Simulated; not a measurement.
# BH− (doublet): correlated methods under varied settings at distance B1–H2 = 2.354 Å, part 2 of 3

Gaussian basis; the settings change from run to run. Earlier steps stand in the parts before.

## Step 7: MRCISD+Q(relaxed)(5,7)/def2-mTZVP

The input, in.yaml:

```yaml
crystal:
  periodic: [false, false, false]
  atoms:
    - {symbol: B, position_ang: [0.000000, 0.000000, 0.000000]}
    - {symbol: H, position_ang: [0.000000, 0.000000, 2.354000]}
basis:
  gaussian: {orbitals: def2-mTZVP, point_charges: [{charge: -0.50, position_ang: [3.900, 0.150, -0.429]}]}
total_charge: -1
magnetization: {spin_polarized: false, initial_magnetization: 1}
correlation: {method: fic_mrcisd_q_relaxed, electrons: all, active_space: {window: {electrons: 5, orbitals: 7}, states: [{multiplicity: 2, weights: [1, 0.5, 1, 0.5]}, {multiplicity: 4, weights: [1]}]}}
accuracy: high
scf: {lower_state_search: light}
```

The run is started by

```sh
$ dft run in.yaml --threads 1 --pin off --events-out ev --progress --plain --max-ram 2393MiB
```

Standard output:

```text
Functional definition: HF
  name "HF"
  cite "Fock, Z. Phys. 61, 126 (1930) doi:10.1007/BF01340294"
  parent pbe
  exchange = exact_x
  correlation = 0
375 factors; integrals over basis functions are off by at most 4.4e-9 eV
mean field evaluation 1: about -677.9388 eV, gradient 1.1e1 eV
mean field evaluation 2: about -677.9410 eV, gradient 1.1e1 eV
mean field evaluation 4: about -679.7424 eV, gradient 1.9e0 eV
mean field evaluation 8: about -679.7924 eV, gradient 1.7e-4 eV
mean field evaluation 16: about -679.7266 eV, gradient 7.2e-1 eV
mean field evaluation 32: about -679.6598 eV, gradient 1.2e-1 eV
mean field evaluation 64: about -679.7904 eV, gradient 3.8e-1 eV
mean field -679.79238754 eV, -24.9819094624 hartree, gradient 2.7e-8 eV, S^2 0.750000; 8 other end points of the search recorded, 0 dependent functions left out
reference -679.79238754 eV, -24.9819094624 hartree; 4, 3 occupied and 18, 19 virtual orbitals, 375 factors
state -681.20995964 eV, -25.0340042762 hartree
state -681.06630505 eV, -25.0287250672 hartree
state -679.61745747 eV, -24.9754809008 hartree
state -679.05634681 eV, -24.9548604644 hartree
contracted CI cycle   1: correlation 0.00000000 eV, 0.0000000000 hartree, residual 2.08e1 eV
contracted CI cycle   2: correlation -1.31599754 eV, -0.0483620177 hartree, residual 1.86e0 eV
contracted CI cycle   3: correlation -1.38027578 eV, -0.0507241993 hartree, residual 1.21e0 eV
contracted CI cycle   4: correlation -1.39106796 eV, -0.0511208047 hartree, residual 4.27e-1 eV
contracted CI cycle   5: correlation -1.39369704 eV, -0.0512174216 hartree, residual 2.21e-1 eV
contracted CI cycle   6: correlation -1.39463919 eV, -0.0512520449 hartree, residual 1.54e-1 eV
contracted CI cycle   7: correlation -1.39519789 eV, -0.0512725768 hartree, residual 1.25e-1 eV
contracted CI cycle   8: correlation -1.39555597 eV, -0.0512857360 hartree, residual 1.09e-1 eV
contracted CI cycle   9: correlation -1.39576941 eV, -0.0512935797 hartree, residual 6.27e-2 eV
contracted CI cycle  10: correlation -1.39584963 eV, -0.0512965279 hartree, residual 4.64e-2 eV
contracted CI cycle  11: correlation -1.39588092 eV, -0.0512976778 hartree, residual 2.36e-2 eV
contracted CI cycle  12: correlation -1.39589059 eV, -0.0512980331 hartree, residual 1.33e-2 eV
contracted CI cycle  13: correlation -1.39589352 eV, -0.0512981406 hartree, residual 7.78e-3 eV
contracted CI cycle  14: correlation -1.39589440 eV, -0.0512981730 hartree, residual 3.72e-3 eV
contracted CI cycle  15: correlation -1.39589465 eV, -0.0512981823 hartree, residual 2.28e-3 eV
contracted CI cycle  16: correlation -1.39589472 eV, -0.0512981847 hartree, residual 1.01e-3 eV
contracted CI cycle  17: correlation -1.39589474 eV, -0.0512981854 hartree, residual 5.86e-4 eV
contracted CI cycle  18: correlation -1.39589474 eV, -0.0512981856 hartree, residual 2.88e-4 eV
contracted CI cycle  19: correlation -1.39589474 eV, -0.0512981856 hartree, residual 1.33e-4 eV
contracted CI cycle  20: correlation -1.39589474 eV, -0.0512981857 hartree, residual 7.14e-5 eV
contracted CI cycle  21: correlation -1.39589474 eV, -0.0512981857 hartree, residual 2.93e-5 eV
contracted CI cycle  22: correlation -1.39589474 eV, -0.0512981857 hartree, residual 1.59e-5 eV
contracted CI cycle  23: correlation -1.39589474 eV, -0.0512981857 hartree, residual 7.33e-6 eV
state -681.20995964 eV, -25.0340042762 hartree; corrected -682.64616191 eV, -25.0867837361 hartree
contracted CI cycle   1: correlation 0.00000000 eV, 0.0000000000 hartree, residual 2.08e1 eV
contracted CI cycle   2: correlation -1.34563881 eV, -0.0494513142 hartree, residual 1.87e0 eV
contracted CI cycle   3: correlation -1.41159840 eV, -0.0518752844 hartree, residual 1.21e0 eV
contracted CI cycle   4: correlation -1.42262017 eV, -0.0522803270 hartree, residual 4.40e-1 eV
contracted CI cycle   5: correlation -1.42546615 eV, -0.0523849149 hartree, residual 2.32e-1 eV
contracted CI cycle   6: correlation -1.42662960 eV, -0.0524276707 hartree, residual 1.80e-1 eV
contracted CI cycle   7: correlation -1.42755362 eV, -0.0524616278 hartree, residual 1.77e-1 eV
contracted CI cycle   8: correlation -1.42838332 eV, -0.0524921190 hartree, residual 1.70e-1 eV
contracted CI cycle   9: correlation -1.42900199 eV, -0.0525148546 hartree, residual 1.14e-1 eV
contracted CI cycle  10: correlation -1.42926795 eV, -0.0525246284 hartree, residual 8.31e-2 eV
contracted CI cycle  11: correlation -1.42937033 eV, -0.0525283906 hartree, residual 4.33e-2 eV
contracted CI cycle  12: correlation -1.42940412 eV, -0.0525296327 hartree, residual 2.54e-2 eV
contracted CI cycle  13: correlation -1.42941492 eV, -0.0525300295 hartree, residual 1.50e-2 eV
contracted CI cycle  14: correlation -1.42941823 eV, -0.0525301511 hartree, residual 7.25e-3 eV
contracted CI cycle  15: correlation -1.42941925 eV, -0.0525301885 hartree, residual 4.59e-3 eV
contracted CI cycle  16: correlation -1.42941951 eV, -0.0525301982 hartree, residual 1.90e-3 eV
contracted CI cycle  17: correlation -1.42941958 eV, -0.0525302006 hartree, residual 1.13e-3 eV
contracted CI cycle  18: correlation -1.42941960 eV, -0.0525302013 hartree, residual 5.37e-4 eV
contracted CI cycle  19: correlation -1.42941960 eV, -0.0525302014 hartree, residual 2.58e-4 eV
contracted CI cycle  20: correlation -1.42941960 eV, -0.0525302015 hartree, residual 1.49e-4 eV
contracted CI cycle  21: correlation -1.42941960 eV, -0.0525302015 hartree, residual 6.65e-5 eV
contracted CI cycle  22: correlation -1.42941960 eV, -0.0525302015 hartree, residual 4.18e-5 eV
contracted CI cycle  23: correlation -1.42941960 eV, -0.0525302015 hartree, residual 2.81e-5 eV
contracted CI cycle  24: correlation -1.42941960 eV, -0.0525302015 hartree, residual 3.34e-5 eV
contracted CI cycle  25: correlation -1.42941960 eV, -0.0525302015 hartree, residual 2.81e-5 eV
contracted CI cycle  26: correlation -1.42941960 eV, -0.0525302015 hartree, residual 1.99e-5 eV
contracted CI cycle  27: correlation -1.42941960 eV, -0.0525302015 hartree, residual 1.35e-5 eV
contracted CI cycle  28: correlation -1.42941960 eV, -0.0525302015 hartree, residual 7.27e-6 eV
state -681.06630505 eV, -25.0287250672 hartree; corrected -682.53910925 eV, -25.0828496233 hartree
contracted CI cycle   1: correlation 0.00000000 eV, 0.0000000000 hartree, residual 2.08e1 eV
contracted CI cycle   2: correlation -1.39183865 eV, -0.0511491271 hartree, residual 1.99e0 eV
contracted CI cycle   3: correlation -1.46340371 eV, -0.0537790943 hartree, residual 1.37e0 eV
contracted CI cycle   4: correlation -1.48207916 eV, -0.0544654045 hartree, residual 4.79e-1 eV
contracted CI cycle   5: correlation -1.49247499 eV, -0.0548474444 hartree, residual 8.61e-1 eV
contracted CI cycle   6: correlation -1.42088787 eV, -0.0522166661 hartree, residual 2.78e0 eV
contracted CI cycle   7: correlation -1.47459213 eV, -0.0541902611 hartree, residual 5.96e-1 eV
contracted CI cycle   8: correlation -1.47966123 eV, -0.0543765473 hartree, residual 2.88e-1 eV
contracted CI cycle   9: correlation -1.48148803 eV, -0.0544436808 hartree, residual 2.01e-1 eV
contracted CI cycle  10: correlation -1.48299115 eV, -0.0544989195 hartree, residual 2.64e-1 eV
contracted CI cycle  11: correlation -1.47750623 eV, -0.0542973526 hartree, residual 7.05e-1 eV
contracted CI cycle  12: correlation -1.48078131 eV, -0.0544177096 hartree, residual 1.80e-1 eV
contracted CI cycle  13: correlation -1.48124801 eV, -0.0544348602 hartree, residual 8.11e-2 eV
contracted CI cycle  14: correlation -1.48141410 eV, -0.0544409639 hartree, residual 5.96e-2 eV
contracted CI cycle  15: correlation -1.48150581 eV, -0.0544443345 hartree, residual 4.99e-2 eV
contracted CI cycle  16: correlation -1.48166923 eV, -0.0544503400 hartree, residual 1.12e-1 eV
contracted CI cycle  17: correlation -1.48129565 eV, -0.0544366111 hartree, residual 1.16e-1 eV
contracted CI cycle  18: correlation -1.48144269 eV, -0.0544420149 hartree, residual 3.71e-2 eV
contracted CI cycle  19: correlation -1.48146967 eV, -0.0544430062 hartree, residual 2.17e-2 eV
contracted CI cycle  20: correlation -1.48147876 eV, -0.0544433404 hartree, residual 1.10e-2 eV
contracted CI cycle  21: correlation -1.48148558 eV, -0.0544435909 hartree, residual 1.99e-2 eV
contracted CI cycle  22: correlation -1.48145964 eV, -0.0544426378 hartree, residual 4.01e-2 eV
contracted CI cycle  23: correlation -1.48147537 eV, -0.0544432159 hartree, residual 1.17e-2 eV
contracted CI cycle  24: correlation -1.48147743 eV, -0.0544432913 hartree, residual 5.87e-3 eV
contracted CI cycle  25: correlation -1.48147832 eV, -0.0544433243 hartree, residual 4.39e-3 eV
contracted CI cycle  26: correlation -1.48147887 eV, -0.0544433441 hartree, residual 3.37e-3 eV
contracted CI cycle  27: correlation -1.48147966 eV, -0.0544433732 hartree, residual 7.56e-3 eV
contracted CI cycle  28: correlation -1.48147782 eV, -0.0544433056 hartree, residual 7.70e-3 eV
contracted CI cycle  29: correlation -1.48147855 eV, -0.0544433325 hartree, residual 2.75e-3 eV
contracted CI cycle  30: correlation -1.48147868 eV, -0.0544433374 hartree, residual 1.55e-3 eV
contracted CI cycle  31: correlation -1.48147874 eV, -0.0544433394 hartree, residual 1.01e-3 eV
contracted CI cycle  32: correlation -1.48147877 eV, -0.0544433407 hartree, residual 1.13e-3 eV
contracted CI cycle  33: correlation -1.48147853 eV, -0.0544433318 hartree, residual 6.12e-3 eV
contracted CI cycle  34: correlation -1.48147873 eV, -0.0544433390 hartree, residual 9.10e-4 eV
contracted CI cycle  35: correlation -1.48147874 eV, -0.0544433395 hartree, residual 4.69e-4 eV
contracted CI cycle  36: correlation -1.48147874 eV, -0.0544433396 hartree, residual 2.89e-4 eV
contracted CI cycle  37: correlation -1.48147874 eV, -0.0544433397 hartree, residual 2.25e-4 eV
contracted CI cycle  38: correlation -1.48147875 eV, -0.0544433398 hartree, residual 5.50e-4 eV
contracted CI cycle  39: correlation -1.48147874 eV, -0.0544433396 hartree, residual 4.45e-4 eV
contracted CI cycle  40: correlation -1.48147874 eV, -0.0544433396 hartree, residual 1.49e-4 eV
contracted CI cycle  41: correlation -1.48147874 eV, -0.0544433397 hartree, residual 9.30e-5 eV
contracted CI cycle  42: correlation -1.48147874 eV, -0.0544433397 hartree, residual 5.73e-5 eV
contracted CI cycle  43: correlation -1.48147874 eV, -0.0544433397 hartree, residual 8.56e-5 eV
contracted CI cycle  44: correlation -1.48147874 eV, -0.0544433396 hartree, residual 6.99e-4 eV
contracted CI cycle  45: correlation -1.48147874 eV, -0.0544433397 hartree, residual 6.70e-5 eV
contracted CI cycle  46: correlation -1.48147874 eV, -0.0544433397 hartree, residual 3.00e-5 eV
contracted CI cycle  47: correlation -1.48147874 eV, -0.0544433397 hartree, residual 2.03e-5 eV
contracted CI cycle  48: correlation -1.48147874 eV, -0.0544433397 hartree, residual 1.46e-5 eV
contracted CI cycle  49: correlation -1.48147874 eV, -0.0544433397 hartree, residual 3.97e-5 eV
contracted CI cycle  50: correlation -1.48147874 eV, -0.0544433397 hartree, residual 3.16e-5 eV
contracted CI cycle  51: correlation -1.48147874 eV, -0.0544433397 hartree, residual 1.18e-5 eV
contracted CI cycle  52: correlation -1.48147874 eV, -0.0544433397 hartree, residual 5.72e-6 eV
contracted CI cycle  53: correlation -1.48147874 eV, -0.0544433397 hartree, residual 4.25e-6 eV
contracted CI cycle  54: correlation -1.48147874 eV, -0.0544433397 hartree, residual 5.46e-6 eV
contracted CI cycle  55: correlation -1.48147874 eV, -0.0544433397 hartree, residual 3.60e-5 eV
contracted CI cycle  56: correlation -1.48147874 eV, -0.0544433397 hartree, residual 4.41e-6 eV
contracted CI cycle  57: correlation -1.48147874 eV, -0.0544433397 hartree, residual 2.66e-6 eV
contracted CI cycle  58: correlation -1.48147874 eV, -0.0544433397 hartree, residual 1.88e-6 eV
state -679.61745747 eV, -24.9754809008 hartree; corrected -681.15942615 eV, -25.0321472046 hartree
contracted CI cycle   1: correlation 0.00000000 eV, 0.0000000000 hartree, residual 2.11e1 eV
contracted CI cycle   2: correlation -1.55140620 eV, -0.0570131261 hartree, residual 2.03e0 eV
contracted CI cycle   3: correlation -1.63733516 eV, -0.0601709574 hartree, residual 1.35e0 eV
contracted CI cycle   4: correlation -1.65661526 eV, -0.0608794878 hartree, residual 6.81e-1 eV
contracted CI cycle   5: correlation -1.66797989 eV, -0.0612971302 hartree, residual 7.32e-1 eV
contracted CI cycle   6: correlation -1.59044079 eV, -0.0584476212 hartree, residual 3.96e0 eV
contracted CI cycle   7: correlation -1.65672594 eV, -0.0608835553 hartree, residual 5.34e-1 eV
contracted CI cycle   8: correlation -1.66093553 eV, -0.0610382548 hartree, residual 2.55e-1 eV
contracted CI cycle   9: correlation -1.66264275 eV, -0.0611009940 hartree, residual 2.21e-1 eV
contracted CI cycle  10: correlation -1.66602516 eV, -0.0612252953 hartree, residual 6.41e-1 eV
contracted CI cycle  11: correlation -1.66105410 eV, -0.0610426122 hartree, residual 2.68e-1 eV
contracted CI cycle  12: correlation -1.66212723 eV, -0.0610820492 hartree, residual 1.55e-1 eV
contracted CI cycle  13: correlation -1.66249098 eV, -0.0610954165 hartree, residual 6.84e-2 eV
contracted CI cycle  14: correlation -1.66273236 eV, -0.0611042873 hartree, residual 1.27e-1 eV
contracted CI cycle  15: correlation -1.66167800 eV, -0.0610655400 hartree, residual 2.95e-1 eV
contracted CI cycle  16: correlation -1.66243529 eV, -0.0610933699 hartree, residual 7.74e-2 eV
contracted CI cycle  17: correlation -1.66253237 eV, -0.0610969376 hartree, residual 4.58e-2 eV
contracted CI cycle  18: correlation -1.66257031 eV, -0.0610983321 hartree, residual 2.65e-2 eV
contracted CI cycle  19: correlation -1.66259173 eV, -0.0610991192 hartree, residual 2.62e-2 eV
contracted CI cycle  20: correlation -1.66236342 eV, -0.0610907291 hartree, residual 2.99e-1 eV
contracted CI cycle  21: correlation -1.66256970 eV, -0.0610983097 hartree, residual 2.29e-2 eV
contracted CI cycle  22: correlation -1.66257806 eV, -0.0610986167 hartree, residual 1.18e-2 eV
contracted CI cycle  23: correlation -1.66258188 eV, -0.0610987570 hartree, residual 1.03e-2 eV
contracted CI cycle  24: correlation -1.66259710 eV, -0.0610993166 hartree, residual 5.54e-2 eV
contracted CI cycle  25: correlation -1.66257779 eV, -0.0610986068 hartree, residual 1.23e-2 eV
contracted CI cycle  26: correlation -1.66258027 eV, -0.0610986981 hartree, residual 6.16e-3 eV
contracted CI cycle  27: correlation -1.66258114 eV, -0.0610987300 hartree, residual 4.34e-3 eV
contracted CI cycle  28: correlation -1.66258170 eV, -0.0610987505 hartree, residual 4.16e-3 eV
contracted CI cycle  29: correlation -1.66258324 eV, -0.0610988071 hartree, residual 1.30e-2 eV
contracted CI cycle  30: correlation -1.66258090 eV, -0.0610987212 hartree, residual 6.09e-3 eV
contracted CI cycle  31: correlation -1.66258150 eV, -0.0610987432 hartree, residual 2.91e-3 eV
contracted CI cycle  32: correlation -1.66258176 eV, -0.0610987527 hartree, residual 2.93e-3 eV
contracted CI cycle  33: correlation -1.66258207 eV, -0.0610987643 hartree, residual 3.43e-3 eV
contracted CI cycle  34: correlation -1.66259990 eV, -0.0610994193 hartree, residual 1.70e-1 eV
contracted CI cycle  35: correlation -1.66258165 eV, -0.0610987487 hartree, residual 3.38e-3 eV
contracted CI cycle  36: correlation -1.66258204 eV, -0.0610987630 hartree, residual 3.65e-3 eV
contracted CI cycle  37: correlation -1.66258237 eV, -0.0610987751 hartree, residual 2.76e-3 eV
contracted CI cycle  38: correlation -1.66258260 eV, -0.0610987838 hartree, residual 2.65e-3 eV
contracted CI cycle  39: correlation -1.66258305 eV, -0.0610988003 hartree, residual 6.11e-3 eV
contracted CI cycle  40: correlation -1.66258236 eV, -0.0610987746 hartree, residual 3.66e-3 eV
contracted CI cycle  41: correlation -1.66258253 eV, -0.0610987811 hartree, residual 1.53e-3 eV
contracted CI cycle  42: correlation -1.66258257 eV, -0.0610987826 hartree, residual 8.97e-4 eV
contracted CI cycle  43: correlation -1.66258259 eV, -0.0610987834 hartree, residual 7.02e-4 eV
contracted CI cycle  44: correlation -1.66258264 eV, -0.0610987849 hartree, residual 2.21e-3 eV
contracted CI cycle  45: correlation -1.66258257 eV, -0.0610987825 hartree, residual 1.07e-3 eV
contracted CI cycle  46: correlation -1.66258259 eV, -0.0610987832 hartree, residual 5.10e-4 eV
contracted CI cycle  47: correlation -1.66258259 eV, -0.0610987834 hartree, residual 3.83e-4 eV
contracted CI cycle  48: correlation -1.66258260 eV, -0.0610987836 hartree, residual 4.48e-4 eV
contracted CI cycle  49: correlation -1.66258258 eV, -0.0610987828 hartree, residual 1.63e-3 eV
contracted CI cycle  50: correlation -1.66258259 eV, -0.0610987834 hartree, residual 2.97e-4 eV
contracted CI cycle  51: correlation -1.66258260 eV, -0.0610987834 hartree, residual 1.76e-4 eV
contracted CI cycle  52: correlation -1.66258260 eV, -0.0610987835 hartree, residual 1.08e-4 eV
contracted CI cycle  53: correlation -1.66258260 eV, -0.0610987835 hartree, residual 1.20e-4 eV
contracted CI cycle  54: correlation -1.66258259 eV, -0.0610987834 hartree, residual 9.89e-4 eV
contracted CI cycle  55: correlation -1.66258260 eV, -0.0610987835 hartree, residual 8.84e-5 eV
contracted CI cycle  56: correlation -1.66258260 eV, -0.0610987835 hartree, residual 5.61e-5 eV
contracted CI cycle  57: correlation -1.66258260 eV, -0.0610987835 hartree, residual 3.93e-5 eV
contracted CI cycle  58: correlation -1.66258260 eV, -0.0610987835 hartree, residual 1.23e-4 eV
contracted CI cycle  59: correlation -1.66258260 eV, -0.0610987835 hartree, residual 5.85e-5 eV
contracted CI cycle  60: correlation -1.66258260 eV, -0.0610987835 hartree, residual 2.84e-5 eV
contracted CI cycle  61: correlation -1.66258260 eV, -0.0610987835 hartree, residual 1.76e-5 eV
contracted CI cycle  62: correlation -1.66258260 eV, -0.0610987835 hartree, residual 1.70e-5 eV
contracted CI cycle  63: correlation -1.66258260 eV, -0.0610987835 hartree, residual 4.87e-5 eV
contracted CI cycle  64: correlation -1.66258260 eV, -0.0610987835 hartree, residual 2.09e-5 eV
contracted CI cycle  65: correlation -1.66258260 eV, -0.0610987835 hartree, residual 9.56e-6 eV
contracted CI cycle  66: correlation -1.66258260 eV, -0.0610987835 hartree, residual 7.05e-6 eV
contracted CI cycle  67: correlation -1.66258260 eV, -0.0610987835 hartree, residual 5.09e-6 eV
contracted CI cycle  68: correlation -1.66258260 eV, -0.0610987835 hartree, residual 6.04e-5 eV
contracted CI cycle  69: correlation -1.66258260 eV, -0.0610987835 hartree, residual 5.88e-6 eV
contracted CI cycle  70: correlation -1.66258260 eV, -0.0610987835 hartree, residual 3.05e-6 eV
contracted CI cycle  71: correlation -1.66258260 eV, -0.0610987835 hartree, residual 2.23e-6 eV
contracted CI cycle  72: correlation -1.66258260 eV, -0.0610987835 hartree, residual 3.72e-6 eV
contracted CI cycle  73: correlation -1.66258260 eV, -0.0610987835 hartree, residual 3.81e-6 eV
contracted CI cycle  74: correlation -1.66258260 eV, -0.0610987835 hartree, residual 1.40e-6 eV
state -679.05634681 eV, -24.9548604644 hartree; corrected -680.79650287 eV, -25.0188100200 hartree
state -679.68366631 eV, -24.9779140308 hartree
contracted CI cycle   1: correlation 0.00000000 eV, 0.0000000000 hartree, residual 2.09e1 eV
contracted CI cycle   2: correlation -1.35984916 eV, -0.0499735349 hartree, residual 1.88e0 eV
contracted CI cycle   3: correlation -1.44015789 eV, -0.0529248263 hartree, residual 1.51e0 eV
contracted CI cycle   4: correlation -1.46267361 eV, -0.0537522639 hartree, residual 7.95e-1 eV
contracted CI cycle   5: correlation -1.47128172 eV, -0.0540686058 hartree, residual 3.95e-1 eV
contracted CI cycle   6: correlation -1.47400054 eV, -0.0541685209 hartree, residual 2.78e-1 eV
contracted CI cycle   7: correlation -1.47492900 eV, -0.0542026410 hartree, residual 1.04e-1 eV
contracted CI cycle   8: correlation -1.47510723 eV, -0.0542091907 hartree, residual 5.95e-2 eV
contracted CI cycle   9: correlation -1.47515023 eV, -0.0542107711 hartree, residual 2.48e-2 eV
contracted CI cycle  10: correlation -1.47516068 eV, -0.0542111550 hartree, residual 1.41e-2 eV
contracted CI cycle  11: correlation -1.47516382 eV, -0.0542112706 hartree, residual 8.25e-3 eV
contracted CI cycle  12: correlation -1.47516497 eV, -0.0542113126 hartree, residual 4.73e-3 eV
contracted CI cycle  13: correlation -1.47516548 eV, -0.0542113314 hartree, residual 3.89e-3 eV
contracted CI cycle  14: correlation -1.47516571 eV, -0.0542113399 hartree, residual 2.18e-3 eV
contracted CI cycle  15: correlation -1.47516579 eV, -0.0542113428 hartree, residual 1.17e-3 eV
contracted CI cycle  16: correlation -1.47516581 eV, -0.0542113436 hartree, residual 5.62e-4 eV
contracted CI cycle  17: correlation -1.47516581 eV, -0.0542113437 hartree, residual 2.39e-4 eV
contracted CI cycle  18: correlation -1.47516581 eV, -0.0542113437 hartree, residual 1.48e-4 eV
contracted CI cycle  19: correlation -1.47516581 eV, -0.0542113438 hartree, residual 7.04e-5 eV
contracted CI cycle  20: correlation -1.47516581 eV, -0.0542113438 hartree, residual 4.80e-5 eV
contracted CI cycle  21: correlation -1.47516581 eV, -0.0542113438 hartree, residual 2.48e-5 eV
contracted CI cycle  22: correlation -1.47516581 eV, -0.0542113438 hartree, residual 1.47e-5 eV
contracted CI cycle  23: correlation -1.47516581 eV, -0.0542113438 hartree, residual 9.44e-6 eV
contracted CI cycle  24: correlation -1.47516581 eV, -0.0542113438 hartree, residual 5.45e-6 eV
contracted CI cycle  25: correlation -1.47516581 eV, -0.0542113438 hartree, residual 3.19e-6 eV
state -679.68366631 eV, -24.9779140308 hartree; corrected -681.21531175 eV, -25.0342009625 hartree
Total energy: -681.67217647 eV, -25.0509904312 hartree
```

It took 15 s on 1 thread of Arm Neoverse V2, shared host.

From the report: 735 determinants; active occupations (of the averaged states) 1.90, 1.57, 0.64, 0.52, 0.33, 0.03, 0.02.

(Continued in part 3 of 3.)
